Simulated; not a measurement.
# C3H2S: harmonic frequencies at the relaxed geometry, by script

Aim: harmonic frequencies at the relaxed geometry, for C3H2S, run from a script.

Program: an electronic-structure code, driven from Python. Level of theory: CAM-B3LYP/def2-SVP. These are calculated values, not measurements.

**What was measured.**

From “The sulphur saga in TMC-1: Discovery of HCSCN and HCSCCH”, 2021, arxiv:2105.12996, for the gas of C3H2S: rotational constant 2894.27 ± 0.000028 MHz.

The runs below are set against these values where they give the same quantity.

### Step 1. The system

Bond lengths: C1–C2 1.202 Å, C2–C3 1.440 Å, C3–S4 1.663 Å, C1–H5 1.066 Å, C3–H6 1.100 Å. Angles: C1–C2–C3 179.4°, C2–C1–H5 179.5°, C2–C3–S4 117.3°, C2–C3–H6 117.0°, S4–C3–H6 125.7°.

No structure file is read: the coordinates are typed or built in the script.

### Step 2. Script

freq_c3h2s.py reads:

```python
"""Vibrations and zero-point energy of C3H2S."""

import itertools

import dft
from ase.data import atomic_numbers, covalent_radii
import numpy as np

system = (
    dft.Crystal.molecule()
    .atom("C", [1.516, 0.0274, -0.3514])
    .atom("C", [0.3533, -0.0455, -0.057])
    .atom("C", [-1.0374, -0.1475, 0.3023])
    .atom("S", [-2.0231, 1.1325, -0.0926])
    .atom("H", [2.5455, 0.1012, -0.6165])
    .atom("H", [-1.3543, -1.0681, 0.8152])
)

model = (
    system.calculation()
    .basis(gaussian="def2-SVP")
    .functional("CAM-B3LYP")
)
symbols = [site.symbol for site in system.cartesian_sites]
start = np.array([site.position_ang for site in system.cartesian_sites], dtype=float)
summary = model.relax(force_tolerance=0.003).run(threads=1).report
end = np.array(summary["positions_ang"])

# pairs closer than 1.2 times the sum of covalent radii, before or after
radius = [covalent_radii[atomic_numbers[s]] for s in symbols]
span = lambda where, i, j: np.linalg.norm(where[i] - where[j])
bonded = [(i, j) for i, j in itertools.combinations(range(len(symbols)), 2) if min(span(start, i, j), span(end, i, j)) < 1.2 * (radius[i] + radius[j])]
print("pair        before    after (A)")
for i, j in bonded:
    print(f"{symbols[i]}{i}-{symbols[j]}{j}".ljust(10), f"{span(start, i, j):8.4f} {span(end, i, j):8.4f}")

# same settings at the minimum
minimum = dft.Crystal.molecule()
for symbol, place in zip(symbols, end):
    minimum = minimum.atom(symbol, place.tolist())
vibrating = (
    minimum.calculation()
    .basis(gaussian="def2-SVP")
    .functional("CAM-B3LYP")
    .phonons(temperatures=(100, 500, 100))
)
vib = vibrating.run(threads=1).report["vibrations"]
sums = vib["harmonic_sums"]
modes = [m["omega_inv_cm"] for m in sums["modes_at_gamma"] if m["rigid_motion"] == "no"]
print("frequencies (1/cm):", " ".join(f"{w:.0f}" for w in modes))
print("imaginary modes:", sum(w < 0 for w in modes), " zero-point energy:", round(sums["zero_point_energy_ev"], 4), "eV")
print("T (K)   F_vib (eV)   S_vib (meV/K)   C_vib (meV/K)")
for row in zip(sums["temperatures_k"], sums["vibrational_free_energy_ev"], vib["entropy_ev_per_k"], vib["heat_capacity_ev_per_k"]):
    print(f"{row[0]:6.1f} {row[1]:11.4f} {1000 * row[2]:13.4f} {1000 * row[3]:15.4f}")
```

### Step 3. The run

Command:

```sh
$ python freq_c3h2s.py
```

Output:

```text
pair        before    after (A)
C0-C1        1.2016   1.2097
C0-H4        1.0656   1.0748
C1-C2        1.4400   1.4227
C2-S3        1.6631   1.6188
C2-H5        1.1005   1.1012
frequencies (1/cm): 202 346 530 713 765 876 936 1152 1375 2235 3116 3476
imaginary modes: 0  zero-point energy: 0.9746 eV
T (K)   F_vib (eV)   S_vib (meV/K)   C_vib (meV/K)
 100.0      0.9741        0.0233          0.0625
 200.0      0.9679        0.1051          0.1913
 300.0      0.9524        0.2085          0.3260
 400.0      0.9260        0.3184          0.4388
 500.0      0.8888        0.4261          0.5259
```

Run time: 83 s. Hardware: 1 thread of Arm Neoverse V1, shared host; peak memory 0.21 GiB.

### Step 4. Run by run

One row for each of the 2 runs:

```tsv
run	kind of run	energy from run 2 (eV)	SCF cycles in all	CPU time (s)
1	relaxation	0.0000	79	23
2	phonons	0.0000	232	60
```

### Step 5. How the relaxation of run 1 went

The steps of the relaxation:

| step | energy from step 1 (eV) | largest force component (eV/Å) |
| --- | --- | --- |
| 1 | 0.0000 | 1.8705 |
| 2 | -0.0808 | 1.0111 |
| 3 | -0.1032 | 0.3210 |
| 4 | -0.1040 | 0.3300 |
| 5 | 0.1973 | 2.9846 |
| 6 | -0.1059 | 0.0536 |
| 7 | -0.1060 | 0.0106 |
| 8 | -0.1060 | 0.0016 |

Step 1 is the start. Step 5 was tried and not accepted.

Before: Bond lengths: C1–C2 1.202 Å, C2–C3 1.440 Å, C3–S4 1.663 Å, C1–H5 1.066 Å, C3–H6 1.100 Å. Angles: C1–C2–C3 179.4°, C2–C1–H5 179.5°, C2–C3–S4 117.3°, C2–C3–H6 117.0°, S4–C3–H6 125.7°.

After: Bond lengths: C1–C2 1.210 Å, C2–C3 1.423 Å, C3–S4 1.619 Å, C1–H5 1.075 Å, C3–H6 1.101 Å. Angles: C1–C2–C3 178.8°, C2–C1–H5 179.4°, C2–C3–S4 125.0°, C2–C3–H6 114.5°, S4–C3–H6 120.4°.

### Step 6. Harmonic frequencies

Frequencies (cm⁻¹; negative: imaginary): 202, 346, 530, 713, 765, 876, 936, 1152, 1375, 2235, 3116, 3476.

### Step 7. Summary of results

| quantity | value |
| --- | --- |
| runs compared | 2 |
| moves of the relaxation of run 1 | 6 |
| energy gained in run 1 | 0.106 eV |
| last largest force component of run 1 | 0.0016 eV/Å |
| highest frequency | 3476 cm⁻¹ |
| imaginary modes | 0 |
| zero-point energy | 0.975 eV |

The relaxed geometry gives a rotational constant C of 2885.3 MHz for the commonest isotopes; measured is 2894.27 MHz (quoted in “The sulphur saga in TMC-1: Discovery of HCSCN and HCSCCH”, 2021, arxiv:2105.12996), a miss of -0.3 %. Ground-state constants hold zero-point motion. Run 1: After 6 moves the largest shift is 0.125 Å, of atom 4 (S). All frequencies are real, so the geometry is a minimum. The values are harmonic; measured fundamentals also hold anharmonic shifts, mostly downward for stretches. The frequencies are harmonic and unscaled, in a modest basis.
